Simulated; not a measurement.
# B2 (triplet): from Hartree-Fock to the top rungs, aug-cc-pVTZ, part 2 of 2

Gaussian basis; aug-cc-pVTZ, core rule «outside noble gas», up to 2 orbitals frozen. Earlier steps stand in the parts before.

**7. CCSDT(Q) on UHF**

File in.yaml:

```yaml
crystal:
  periodic: [false, false, false]
  atoms:
    - {symbol: B, position_ang: [0.000000, 0.000000, 0.000000]}
    - {symbol: B, position_ang: [0.000000, 0.000000, 1.622200]}
basis:
  gaussian: {orbitals: aug-cc-pVTZ}
magnetization: {spin_polarized: true, initial_magnetization: 2}
correlation: {method: ccsdt_q, electrons: outside_noble_gas}
```

The run is started by

```console
$ dft run in.yaml --threads 2 --pin off --events-out ev --progress --plain --max-ram 24576MiB --backend cuda --devices 0, --max-vram 18GiB
```

Log (excerpt; [...] marks lines left out):

```text
Functional definition: HF
  name "HF"
  cite "Fock, Z. Phys. 61, 126 (1930) doi:10.1007/BF01340294"
  parent pbe
[...]
1019 factors; integrals over basis functions are off by at most 1.7e-7 eV
[...]
mean field -1337.38779424 eV, -49.1480949243 hartree, gradient 3.1e-6 eV, S^2 2.897649; 26 other end points of the search recorded, 0 dependent functions left out
determinant -1337.38779424 eV, -49.1480949243 hartree, with singles and doubles -1340.99466737 eV, -49.2806450670 hartree
determinant -1336.56688964 eV, -49.1179272368 hartree, with singles and doubles -1340.16897441 eV, -49.2503014103 hartree
determinant -1336.47766903 eV, -49.1146484399 hartree, with singles and doubles -1340.68088500 eV, -49.2691137776 hartree
determinant -1336.41092488 eV, -49.1121956376 hartree, with singles and doubles -1340.77614883 eV, -49.2726146589 hartree
[...]
determinant -1337.38779424 eV, -49.1480949243 hartree, with singles and doubles -1341.00173360 eV, -49.2809047462 hartree
determinant -1336.47766903 eV, -49.1146484399 hartree, with singles and doubles -1340.62587237 eV, -49.2670921006 hartree
determinant -1336.41092488 eV, -49.1121956376 hartree, with singles and doubles -1340.66290342 eV, -49.2684529667 hartree
determinant -1335.88093556 eV, -49.0927188891 hartree, with singles and doubles -1341.10410368 eV, -49.2846667771 hartree
2 core orbitals not correlated: weight in the atoms' cores, before any rotation towards them, 1.000 or more for the frozen orbitals, at most 0.000 for the correlated occupied ones
reference -1337.38779424 eV, -49.1480949243 hartree; 4, 2 occupied and 86, 88 virtual orbitals, 1019 factors
second order -2.72167341 eV of doubles, -0.00000000 eV of singles
cycle   1  -3.13904126 eV  change   -4.2e-1 eV  update   8.4e-2
[...]
cycle  36  -4.09092488 eV  change    2.2e-7 eV  update   1.3e-7
perturbative correction -0.06882053 eV, -0.0025291078 hartree
Total energy: -1341.54753965 eV, -49.3009627487 hartree
```

It took 60 s on 1 × H100 (card shared with other runs) with 2 threads of AMD EPYC 7R13, shared host; peak host memory 0.88 GiB.

From the report: ⟨S²⟩ of the determinant 2.898 (pure triplet: 2.00); correlation -4.1597 eV; T1 0.145; largest double amplitude 0.20. The determinant is far from a pure spin state, so its energy mixes those of several spin states (harmless only where they are near-degenerate, as at dissociation).

**8. CASSCF and MRCISD+Q, 6 electrons in 8 orbitals**

File in.yaml:

```yaml
crystal:
  periodic: [false, false, false]
  atoms:
    - {symbol: B, position_ang: [0.000000, 0.000000, 0.000000]}
    - {symbol: B, position_ang: [0.000000, 0.000000, 1.622200]}
basis:
  gaussian: {orbitals: aug-cc-pVTZ}
magnetization: {spin_polarized: false, initial_magnetization: 2}
correlation: {method: fic_mrcisd_q, electrons: outside_noble_gas, active_space: {window: {electrons: 6, orbitals: 8}, shells: [{species: B, l: s, shell: 2}, {species: B, l: p, shell: 2}]}}
```

Same command.

Log (excerpt; [...] marks lines left out):

```text
Functional definition: HF
  name "HF"
  cite "Fock, Z. Phys. 61, 126 (1930) doi:10.1007/BF01340294"
  parent pbe
[...]
1019 factors; integrals over basis functions are off by at most 1.7e-7 eV
[...]
mean field -1336.39056438 eV, -49.1114474029 hartree, gradient 4.8e-6 eV, S^2 2.000000; 15 other end points of the search recorded, 0 dependent functions left out
reference -1336.39056438 eV, -49.1114474029 hartree; 6, 4 occupied and 86, 88 virtual orbitals, 1019 factors
state -1339.31258114 eV, -49.2188295384 hartree
contracted CI cycle   1: correlation 0.00000000 eV, 0.0000000000 hartree, residual 1.16e1 eV
contracted CI cycle   2: correlation -2.05335649 eV, -0.0754594591 hartree, residual 2.17e0 eV
contracted CI cycle   3: correlation -2.12163423 eV, -0.0779686198 hartree, residual 5.02e-1 eV
contracted CI cycle   4: correlation -2.12513506 eV, -0.0780972730 hartree, residual 1.35e-1 eV
contracted CI cycle   5: correlation -2.12538969 eV, -0.0781066305 hartree, residual 3.87e-2 eV
contracted CI cycle   6: correlation -2.12541219 eV, -0.0781074574 hartree, residual 1.06e-2 eV
contracted CI cycle   7: correlation -2.12541379 eV, -0.0781075160 hartree, residual 2.54e-3 eV
contracted CI cycle   8: correlation -2.12541388 eV, -0.0781075193 hartree, residual 5.89e-4 eV
state -1339.31258114 eV, -49.2188295384 hartree; corrected -1341.53541623 eV, -49.3005172213 hartree
Total energy: -1341.53541623 eV, -49.3005172213 hartree
Checks for a lower state left out: starts, orbital_swaps
```

Run time: 16 s. Hardware: 1 × H100 (card shared with other runs) with 2 threads of AMD EPYC 7R13, shared host; peak host memory 0.84 GiB.

From the report: 388 determinants; active occupations 1.96, 1.67, 0.97, 0.97, 0.29, 0.06, 0.06, 0.02.

**9. CASSCF and NEVPT4(SD), 6 electrons in 8 orbitals**

File in.yaml:

```yaml
crystal:
  periodic: [false, false, false]
  atoms:
    - {symbol: B, position_ang: [0.000000, 0.000000, 0.000000]}
    - {symbol: B, position_ang: [0.000000, 0.000000, 1.622200]}
basis:
  gaussian: {orbitals: aug-cc-pVTZ}
magnetization: {spin_polarized: false, initial_magnetization: 2}
correlation: {method: fic_nevpt4_sd, electrons: outside_noble_gas, active_space: {window: {electrons: 6, orbitals: 8}, shells: [{species: B, l: s, shell: 2}, {species: B, l: p, shell: 2}]}}
```

Same command.

Log (excerpt; [...] marks lines left out):

```text
Functional definition: HF
  name "HF"
  cite "Fock, Z. Phys. 61, 126 (1930) doi:10.1007/BF01340294"
  parent pbe
[...]
1019 factors; integrals over basis functions are off by at most 1.7e-7 eV
[...]
mean field -1336.39056438 eV, -49.1114474029 hartree, gradient 4.8e-6 eV, S^2 2.000000; 15 other end points of the search recorded, 0 dependent functions left out
reference -1336.39056438 eV, -49.1114474029 hartree; 6, 4 occupied and 86, 88 virtual orbitals, 1019 factors
state -1339.31258114 eV, -49.2188295384 hartree
state -1339.31258114 eV, -49.2188295384 hartree; corrected -1341.48960317 eV, -49.2988336223 hartree
Total energy: -1341.48960317 eV, -49.2988336223 hartree
Checks for a lower state left out: starts, orbital_swaps
```

It took 16 s on 1 × H100 (card shared with other runs) with 2 threads of AMD EPYC 7R13, shared host; peak host memory 0.85 GiB.

From the report: 388 determinants; active occupations 1.96, 1.67, 0.97, 0.97, 0.29, 0.06, 0.06, 0.02.

**10. CASSCF and NEVPT2, 6 electrons in 8 orbitals**

File in.yaml:

```yaml
crystal:
  periodic: [false, false, false]
  atoms:
    - {symbol: B, position_ang: [0.000000, 0.000000, 0.000000]}
    - {symbol: B, position_ang: [0.000000, 0.000000, 1.622200]}
basis:
  gaussian: {orbitals: aug-cc-pVTZ}
magnetization: {spin_polarized: false, initial_magnetization: 2}
correlation: {method: sc_nevpt2, electrons: outside_noble_gas, active_space: {window: {electrons: 6, orbitals: 8}, shells: [{species: B, l: s, shell: 2}, {species: B, l: p, shell: 2}]}}
```

The command is unchanged.

Log (excerpt; [...] marks lines left out):

```text
Functional definition: HF
  name "HF"
  cite "Fock, Z. Phys. 61, 126 (1930) doi:10.1007/BF01340294"
  parent pbe
[...]
1019 factors; integrals over basis functions are off by at most 1.7e-7 eV
[...]
mean field -1336.39056438 eV, -49.1114474029 hartree, gradient 4.8e-6 eV, S^2 2.000000; 15 other end points of the search recorded, 0 dependent functions left out
reference -1336.39056438 eV, -49.1114474029 hartree; 6, 4 occupied and 86, 88 virtual orbitals, 1019 factors
state -1339.31258114 eV, -49.2188295384 hartree
state -1339.31258114 eV, -49.2188295384 hartree; corrected -1341.05986008 eV, -49.2830408550 hartree
Total energy: -1341.05986008 eV, -49.2830408550 hartree
Checks for a lower state left out: starts, orbital_swaps
```

Run time: 11 s. Hardware: 1 × H100 (card shared with other runs) with 2 threads of AMD EPYC 7R13, shared host; peak host memory 0.78 GiB.

From the report: 388 determinants; active occupations 1.96, 1.67, 0.97, 0.97, 0.29, 0.06, 0.06, 0.02.

**11. Natural occupations**

Natural occupations of the CASSCF valence state about the gap (report; correlated orbitals 1 to 8): 1.962, 1.675, 0.968, 0.968, 0.292, 0.058, 0.058, 0.019. The count of effectively unpaired electrons, Σ n²(2 − n)², is 2.57; a single determinant of this spin has 2.

**12. The ladder**

No level here is safe as a reference; RCCSDT(Q) serves as a yardstick only. Rows without a time come out of other runs: HF, MP2 and CCSD of CCSD(T), CCSDT of CCSDT(Q), CASSCF and MRCISD of the multireference runs.

Differences are taken before rounding.

```
            method  energy from the lowest RHF (kcal/mol)  from RCCSDT(Q) (kcal/mol)  time
               UHF                                 -23.00                     +95.52      
              RMP2                                 -89.61                     +28.90      
              UMP2                                 -85.76                     +32.76      
             RCCSD                                -105.58                     +12.93      
             UCCSD                                -106.34                     +12.18      
          RCCSD(T)                                -116.55                      +1.96  29 s
          UCCSD(T)                                -113.06                      +5.45  82 s
           BCCD(T)                                -116.11                      +2.40  41 s
            RCCSDT                                -117.42                      +1.10      
            UCCSDT                                -117.34                      +1.18      
         RCCSDT(Q)                                -118.52                          0  44 s
         UCCSDT(Q)                                -118.92                      -0.41  60 s
    CASSCF valence                                 -67.38                     +51.13      
    NEVPT2 valence                                -107.68                     +10.84  11 s
NEVPT4(SD) valence                                -117.59                      +0.93  16 s
    MRCISD valence                                -116.40                      +2.12      
  MRCISD+Q valence                                -118.64                      -0.13  16 s
```

Among the levels timed on like hardware and quicker than the yardstick, those that no quicker one beats, quickest first: NEVPT2 valence (11 s, +10.84 kcal/mol); MRCISD+Q valence (16 s, -0.13 kcal/mol).

Left out of the table: RHF (another determinant or state than the rows shown).


**13. Summary of results**

This closing draws on all 2 parts.

```
                         quantity            value
   RCCSDT(Q) below the RHF energy       -5.1393 eV
              RMP2 from RCCSDT(Q)  +28.90 kcal/mol
              UMP2 from RCCSDT(Q)  +32.76 kcal/mol
             RCCSD from RCCSDT(Q)  +12.93 kcal/mol
          RCCSD(T) from RCCSDT(Q)   +1.96 kcal/mol
          UCCSD(T) from RCCSDT(Q)   +5.45 kcal/mol
         UCCSDT(Q) from RCCSDT(Q)   -0.41 kcal/mol
    NEVPT2 valence from RCCSDT(Q)  +10.84 kcal/mol
NEVPT4(SD) valence from RCCSDT(Q)   +0.93 kcal/mol
  MRCISD+Q valence from RCCSDT(Q)   -0.13 kcal/mol
                    T1 diagnostic            0.043
   effectively unpaired electrons             2.57
```

**Reading.** RCCSD(T) lands +1.96 kcal/mol from the yardstick (1.7 % of the correlation energy). CCSD(T) misses by +1.96 kcal/mol on the restricted determinant and by +5.45 kcal/mol on the unrestricted one; the two need not hold the same state or core. The occupations show some static correlation. Coupled cluster took another determinant than the lowest Hartree-Fock one. Warnings: spin contamination; coupled cluster took another determinant than the lowest.
